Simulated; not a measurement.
InS in space group Pnnm (No. 58; In on 4g, S on 4g) is relaxed with PBE in a plane-wave PAW code. What lattice parameters of the conventional cell result?

a = 4.877 Å, b = 10.688 Å, c = 4.000 Å.

Give the free coordinates with the occupied sites.

In one choice of origin and axes:

| atom | site | symmetry | x | y | z |
|---|---|---|---|---|---|
| In | 4g | ..m | 0.1213 | 0.1205 | 0.0000 |
| S | 4g | ..m | 0.0544 | 0.6553 | 0.0000 |

Is it a metal or does it have a gap at this level?

A gap of 1.49 eV, indirect.

Measured, for comparison: gap (eV) 2.09 [optical gap; room temperature; as given in Pallavi Kushwaha, Anuradha Patra, E. Anjali et al., Optical Materials (2013), arXiv:1309.7485] against 1.49 (no spin–orbit coupling). The calculation is for a static lattice.

The first step of the workflow began from a Materials Project structure, measured or hypothetical; the Crystallography Open Database files this formula in space group No. 58, but the cells were not matched. Whether it is the stable phase at ambient conditions was not checked. Symmetry was held in the PBE relaxation; whether a distortion lowers the energy is not shown. Spin–orbit coupling is left out wherever it is not named.

Potentials: the later of the program's two PAW sets.
